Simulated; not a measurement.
# BCl₂ (doublet): PBE, BLYP, r2SCAN, B97M-V, PBE0, B3LYP, wB97M-V, B2PLYP over vertical spin and charge gaps, def2-QZVPP

Aim: run BCl₂ (doublet) with these functionals over vertical spin and charge gaps, and hold them against the top wave-function level at the same points.

The runs use an electronic-structure code, Gaussian basis; def2-QZVPP, all electrons in the functionals, frozen cores in the correlation of double hybrids and RPA.

To be run: PBE, BLYP, r2SCAN, B97M-V, PBE0, B3LYP, wB97M-V, B2PLYP, at charge 0, doublet; charge 0, quartet; charge 1, singlet; charge 1, triplet.

4 further runs of the same task are left out: 4 set aside as unsound or not needed.

### Step 1. What is computed

The geometry is a PBE0/def2-TZVP stationary point (not a proven minimum).

3 atoms, charge 0, spin multiplicity 2.

Atoms are counted from 1 here; the program's logs count them from 0.

Bond lengths: B1–Cl2 1.720 Å, B1–Cl3 1.720 Å. Angles: Cl2–B1–Cl3 125.4°.

Coordinates:

```xyz
3
charge 0, multiplicity 2
B     0.00000   -0.68410    0.00000
Cl    0.00000    0.10430   -1.52865
Cl    0.00000    0.10430    1.52865
```

No dispersion term is added; B97M-V, wB97M-V hold VV10 nonlocal correlation. B3LYP takes the VWN-RPA correlation.

The geometry shown and the zero of energy belong to the point charge 0, doublet. The yardstick, UCCSD(T), and other wave-function levels (R restricted, U unrestricted, valence and pair active spaces) come from earlier runs.

### Step 2. PBE, charge 0, doublet

File in.yaml:

```yaml
crystal:
  periodic: [false, false, false]
  atoms:
    - {symbol: B, position_ang: [0.000000, -0.684100, 0.000000]}
    - {symbol: Cl, position_ang: [0.000000, 0.104304, -1.528646]}
    - {symbol: Cl, position_ang: [0.000000, 0.104304, 1.528646]}
basis:
  gaussian: {orbitals: "def2-QZVPP.json"}
magnetization: {spin_polarized: true, initial_magnetization: 1}
hamiltonian: {xc: {name: PBE}}
output: {orbitals: {seedname: orbitals}}
```

Started as:

```
$ dft run in.yaml --threads 1 --pin off --events-out ev --progress --plain --max-ram 2393MiB
```

The program printed, cut to the lines that bear on the results:

```text
Functional definition: PBE
  name "PBE"
  cite "Perdew, Burke & Ernzerhof, Phys. Rev. Lett. 77, 3865 (1996) doi:10.1103/PhysRevLett.77.3865"
  parent pbe
[...]
853 factors; their error is unknown
[...]
mean field -25712.15014849 eV, -944.9040896356 hartree, gradient 4.7e-6 eV, S^2 0.753128; 0 other end points of the search recorded, 0 dependent functions left out
reference -25712.15018293 eV, -944.9040909012 hartree; 20, 19 occupied and 177, 178 virtual orbitals, 853 factors
Total energy: -25712.15018293 eV, -944.9040909012 hartree
```

It took 8.5 s on 1 thread of Arm Neoverse N1, shared host.

From the report: ⟨S²⟩ of the determinant 0.753 (pure doublet: 0.75).

### Step 3. PBE, charge 0, quartet

in.yaml, as its differences from that of step 2:

```diff
@@ -8,3 +8,3 @@
   gaussian: {orbitals: "def2-QZVPP.json"}
-magnetization: {spin_polarized: true, initial_magnetization: 1}
+magnetization: {spin_polarized: true, initial_magnetization: 3}
 hamiltonian: {xc: {name: PBE}}
```

The command is unchanged.

The program printed, cut to the lines that bear on the results:

```text
Functional definition: PBE
  name "PBE"
  cite "Perdew, Burke & Ernzerhof, Phys. Rev. Lett. 77, 3865 (1996) doi:10.1103/PhysRevLett.77.3865"
  parent pbe
[...]
853 factors; their error is unknown
[...]
mean field -25706.74596477 eV, -944.7054895470 hartree, gradient 1.7e-6 eV, S^2 3.754661; 12 other end points of the search recorded, 0 dependent functions left out
reference -25706.74600454 eV, -944.7054910086 hartree; 21, 18 occupied and 176, 179 virtual orbitals, 853 factors
Total energy: -25706.74600454 eV, -944.7054910086 hartree
```

It took 56 s on 1 thread of Arm Neoverse N1, shared host; peak memory 0.46 GiB.

From the report: ⟨S²⟩ of the determinant 3.755 (pure quartet: 3.75).

From charge 0, doublet: +521.4 kJ/mol.

### Step 4. PBE, charge 1, singlet

in.yaml, as its differences from that of step 3:

```diff
@@ -8,3 +8,3 @@
   gaussian: {orbitals: "def2-QZVPP.json"}
-magnetization: {spin_polarized: true, initial_magnetization: 3}
+total_charge: 1
 hamiltonian: {xc: {name: PBE}}
```

Same command.

The program printed, cut to the lines that bear on the results:

```text
Functional definition: PBE
  name "PBE"
  cite "Perdew, Burke & Ernzerhof, Phys. Rev. Lett. 77, 3865 (1996) doi:10.1103/PhysRevLett.77.3865"
  parent pbe
[...]
853 factors; their error is unknown
[...]
mean field -25703.52793385 eV, -944.5872290920 hartree, gradient 2.9e-5 eV, S^2 0.000000; 0 other end points of the search recorded, 0 dependent functions left out
reference -25703.52796925 eV, -944.5872303929 hartree; 19, 19 occupied and 178, 178 virtual orbitals, 853 factors
Total energy: -25703.52796925 eV, -944.5872303929 hartree
```

Wall time 4.4 s (1 thread of Arm Neoverse N1, shared host).

From charge 0, doublet: +831.9 kJ/mol.

### Step 5. PBE, charge 1, triplet

in.yaml, as its differences from that of step 4:

```diff
@@ -9,2 +9,3 @@
 total_charge: 1
+magnetization: {spin_polarized: true, initial_magnetization: 2}
 hamiltonian: {xc: {name: PBE}}
```

The command is unchanged.

The program printed, cut to the lines that bear on the results:

```text
Functional definition: PBE
  name "PBE"
  cite "Perdew, Burke & Ernzerhof, Phys. Rev. Lett. 77, 3865 (1996) doi:10.1103/PhysRevLett.77.3865"
  parent pbe
[...]
853 factors; their error is unknown
[...]
mean field -25700.48663330 eV, -944.4754633581 hartree, gradient 3.9e-6 eV, S^2 2.003920; 7 other end points of the search recorded, 0 dependent functions left out
reference -25700.48667114 eV, -944.4754647489 hartree; 20, 18 occupied and 177, 179 virtual orbitals, 853 factors
Total energy: -25700.48667114 eV, -944.4754647489 hartree
```

It took 32 s on 1 thread of Arm Neoverse N1, shared host; peak memory 0.44 GiB.

From the report: ⟨S²⟩ of the determinant 2.004 (pure triplet: 2.00).

From charge 0, doublet: +1125.4 kJ/mol.

### Step 6. BLYP, charge 0, doublet

in.yaml, as its differences from that of step 5:

```diff
@@ -8,5 +8,3 @@
   gaussian: {orbitals: "def2-QZVPP.json"}
-total_charge: 1
-magnetization: {spin_polarized: true, initial_magnetization: 2}
-hamiltonian: {xc: {name: PBE}}
-output: {orbitals: {seedname: orbitals}}
+magnetization: {spin_polarized: true, initial_magnetization: 1}
+hamiltonian: {xc: {name: BLYP}}
```

Launched as before.

The program printed, cut to the lines that bear on the results:

```text
Functional definition: BLYP
  name "BLYP"
  cite "Becke, Phys. Rev. A 38, 3098 (1988) doi:10.1103/PhysRevA.38.3098"
  cite "Lee, Yang & Parr, Phys. Rev. B 37, 785 (1988) doi:10.1103/PhysRevB.37.785"
[...]
853 factors; their error is unknown
[...]
mean field -25723.08488389 eV, -945.3059337497 hartree, gradient 1.2e-5 eV, S^2 0.752315; 0 other end points of the search recorded, 0 dependent functions left out
reference -25723.08515430 eV, -945.3059436870 hartree; 20, 19 occupied and 177, 178 virtual orbitals, 853 factors
Total energy: -25723.08515430 eV, -945.3059436870 hartree
```

It took 10 s on 1 thread of Arm Neoverse N1, shared host.

From the report: ⟨S²⟩ of the determinant 0.752 (pure doublet: 0.75).

### Step 7. BLYP, charge 0, quartet

in.yaml, as its differences from that of step 6:

```diff
@@ -8,3 +8,3 @@
   gaussian: {orbitals: "def2-QZVPP.json"}
-magnetization: {spin_polarized: true, initial_magnetization: 1}
+magnetization: {spin_polarized: true, initial_magnetization: 3}
 hamiltonian: {xc: {name: BLYP}}
```

Launched as before.

The program printed, cut to the lines that bear on the results:

```text
Functional definition: BLYP
  name "BLYP"
  cite "Becke, Phys. Rev. A 38, 3098 (1988) doi:10.1103/PhysRevA.38.3098"
  cite "Lee, Yang & Parr, Phys. Rev. B 37, 785 (1988) doi:10.1103/PhysRevB.37.785"
[...]
853 factors; their error is unknown
[...]
mean field -25717.60466103 eV, -945.1045392742 hartree, gradient 2.6e-6 eV, S^2 3.754393; 12 other end points of the search recorded, 0 dependent functions left out
reference -25717.60494369 eV, -945.1045496620 hartree; 21, 18 occupied and 176, 179 virtual orbitals, 853 factors
Total energy: -25717.60494369 eV, -945.1045496620 hartree
```

Run time: 56 s. Hardware: 1 thread of Arm Neoverse N1, shared host; peak memory 0.48 GiB.

From the report: ⟨S²⟩ of the determinant 3.754 (pure quartet: 3.75).

From charge 0, doublet: +528.8 kJ/mol.

### Step 8. BLYP, charge 1, singlet

in.yaml, as its differences from that of step 7:

```diff
@@ -8,3 +8,3 @@
   gaussian: {orbitals: "def2-QZVPP.json"}
-magnetization: {spin_polarized: true, initial_magnetization: 3}
+total_charge: 1
 hamiltonian: {xc: {name: BLYP}}
```

Launched as before.

The program printed, cut to the lines that bear on the results:

```text
Functional definition: BLYP
  name "BLYP"
  cite "Becke, Phys. Rev. A 38, 3098 (1988) doi:10.1103/PhysRevA.38.3098"
  cite "Lee, Yang & Parr, Phys. Rev. B 37, 785 (1988) doi:10.1103/PhysRevB.37.785"
[...]
853 factors; their error is unknown
[...]
mean field -25714.62995981 eV, -944.9952210209 hartree, gradient 3.2e-5 eV, S^2 0.000000; 0 other end points of the search recorded, 0 dependent functions left out
reference -25714.63024658 eV, -944.9952315596 hartree; 19, 19 occupied and 178, 178 virtual orbitals, 853 factors
Total energy: -25714.63024658 eV, -944.9952315596 hartree
```

Run time: 5.5 s. Hardware: 1 thread of Arm Neoverse N1, shared host.

From charge 0, doublet: +815.8 kJ/mol.

### Step 9. BLYP, charge 1, triplet

in.yaml, as its differences from that of step 8:

```diff
@@ -9,2 +9,3 @@
 total_charge: 1
+magnetization: {spin_polarized: true, initial_magnetization: 2}
 hamiltonian: {xc: {name: BLYP}}
```

Same command.

The program printed, cut to the lines that bear on the results:

```text
Functional definition: BLYP
  name "BLYP"
  cite "Becke, Phys. Rev. A 38, 3098 (1988) doi:10.1103/PhysRevA.38.3098"
  cite "Lee, Yang & Parr, Phys. Rev. B 37, 785 (1988) doi:10.1103/PhysRevB.37.785"
[...]
853 factors; their error is unknown
[...]
mean field -25711.59374895 eV, -944.8836423299 hartree, gradient 1.1e-5 eV, S^2 2.003471; 7 other end points of the search recorded, 0 dependent functions left out
reference -25711.59403679 eV, -944.8836529077 hartree; 20, 18 occupied and 177, 179 virtual orbitals, 853 factors
Total energy: -25711.59403679 eV, -944.8836529077 hartree
```

Wall time 37 s (1 thread of Arm Neoverse N1, shared host); peak memory 0.43 GiB.

From the report: ⟨S²⟩ of the determinant 2.003 (pure triplet: 2.00).

From charge 0, doublet: +1108.7 kJ/mol.

### Step 10. r2SCAN, charge 0, doublet

in.yaml, as its differences from that of step 9:

```diff
@@ -8,4 +8,3 @@
   gaussian: {orbitals: "def2-QZVPP.json"}
-total_charge: 1
-magnetization: {spin_polarized: true, initial_magnetization: 2}
-hamiltonian: {xc: {name: BLYP}}
+magnetization: {spin_polarized: true, initial_magnetization: 1}
+hamiltonian: {xc: {name: r2SCAN}}
```

The command is unchanged.

The program printed, cut to the lines that bear on the results:

```text
Functional definition: r2SCAN
  name "r2SCAN"
  cite "Furness, Kaplan, Ning, Perdew & Sun, J. Phys. Chem. Lett. 11, 8208 (2020) doi:10.1021/acs.jpclett.0c02405"
  cite "Furness, Kaplan, Ning, Perdew & Sun, J. Phys. Chem. Lett. 11, 9248 (2020) doi:10.1021/acs.jpclett.0c03077"
  parent r2scan
[...]
853 factors; their error is unknown
[...]
mean field -25721.38323865 eV, -945.2433994407 hartree, gradient 1.6e-5 eV, S^2 0.754724; 0 other end points of the search recorded, 0 dependent functions left out
reference -25721.38325163 eV, -945.2433999178 hartree; 20, 19 occupied and 177, 178 virtual orbitals, 853 factors
Total energy: -25721.38325163 eV, -945.2433999178 hartree
```

It took 20 s on 1 thread of Arm Neoverse N1, shared host; peak memory 0.27 GiB.

From the report: ⟨S²⟩ of the determinant 0.755 (pure doublet: 0.75).

### Step 11. r2SCAN, charge 0, quartet

in.yaml, as its differences from that of step 10:

```diff
@@ -8,3 +8,3 @@
   gaussian: {orbitals: "def2-QZVPP.json"}
-magnetization: {spin_polarized: true, initial_magnetization: 1}
+magnetization: {spin_polarized: true, initial_magnetization: 3}
 hamiltonian: {xc: {name: r2SCAN}}
```

Same command.

The program printed, cut to the lines that bear on the results:

```text
Functional definition: r2SCAN
  name "r2SCAN"
  cite "Furness, Kaplan, Ning, Perdew & Sun, J. Phys. Chem. Lett. 11, 8208 (2020) doi:10.1021/acs.jpclett.0c02405"
  cite "Furness, Kaplan, Ning, Perdew & Sun, J. Phys. Chem. Lett. 11, 9248 (2020) doi:10.1021/acs.jpclett.0c03077"
  parent r2scan
[...]
853 factors; their error is unknown
[...]
mean field -25715.91083114 eV, -945.0422921739 hartree, gradient 4.6e-6 eV, S^2 3.759580; 11 other end points of the search recorded, 0 dependent functions left out
reference -25715.91084654 eV, -945.0422927401 hartree; 21, 18 occupied and 176, 179 virtual orbitals, 853 factors
Total energy: -25715.91084654 eV, -945.0422927401 hartree
```

Run time: 2.6 min. Hardware: 1 thread of Arm Neoverse N1, shared host; peak memory 0.52 GiB.

From the report: ⟨S²⟩ of the determinant 3.760 (pure quartet: 3.75).

From charge 0, doublet: +528.0 kJ/mol.

### Step 12. r2SCAN, charge 1, singlet

in.yaml, as its differences from that of step 11:

```diff
@@ -8,3 +8,3 @@
   gaussian: {orbitals: "def2-QZVPP.json"}
-magnetization: {spin_polarized: true, initial_magnetization: 3}
+total_charge: 1
 hamiltonian: {xc: {name: r2SCAN}}
```

Launched as before.

The program printed, cut to the lines that bear on the results:

```text
Functional definition: r2SCAN
  name "r2SCAN"
  cite "Furness, Kaplan, Ning, Perdew & Sun, J. Phys. Chem. Lett. 11, 8208 (2020) doi:10.1021/acs.jpclett.0c02405"
  cite "Furness, Kaplan, Ning, Perdew & Sun, J. Phys. Chem. Lett. 11, 9248 (2020) doi:10.1021/acs.jpclett.0c03077"
  parent r2scan
[...]
853 factors; their error is unknown
[...]
mean field -25712.50171682 eV, -944.9170095335 hartree, gradient 9.8e-6 eV, S^2 0.000000; 0 other end points of the search recorded, 0 dependent functions left out
reference -25712.50172737 eV, -944.9170099212 hartree; 19, 19 occupied and 178, 178 virtual orbitals, 853 factors
Total energy: -25712.50172737 eV, -944.9170099212 hartree
```

Wall time 11 s (1 thread of Arm Neoverse N1, shared host).

From charge 0, doublet: +856.9 kJ/mol.

### Step 13. r2SCAN, charge 1, triplet

in.yaml, as its differences from that of step 12:

```diff
@@ -9,2 +9,3 @@
 total_charge: 1
+magnetization: {spin_polarized: true, initial_magnetization: 2}
 hamiltonian: {xc: {name: r2SCAN}}
```

Same command.

The program printed, cut to the lines that bear on the results:

```text
Functional definition: r2SCAN
  name "r2SCAN"
  cite "Furness, Kaplan, Ning, Perdew & Sun, J. Phys. Chem. Lett. 11, 8208 (2020) doi:10.1021/acs.jpclett.0c02405"
  cite "Furness, Kaplan, Ning, Perdew & Sun, J. Phys. Chem. Lett. 11, 9248 (2020) doi:10.1021/acs.jpclett.0c03077"
  parent r2scan
[...]
853 factors; their error is unknown
[...]
mean field -25709.54575283 eV, -944.8083798604 hartree, gradient 1.2e-5 eV, S^2 2.007389; 4 other end points of the search recorded, 0 dependent functions left out
reference -25709.54576624 eV, -944.8083803532 hartree; 20, 18 occupied and 177, 179 virtual orbitals, 853 factors
Total energy: -25709.54576624 eV, -944.8083803532 hartree
```

Run time: 55 s. Hardware: 1 thread of Arm Neoverse N1, shared host; peak memory 0.47 GiB.

From the report: ⟨S²⟩ of the determinant 2.007 (pure triplet: 2.00).

From charge 0, doublet: +1142.1 kJ/mol.

[end of part 1 of 3]
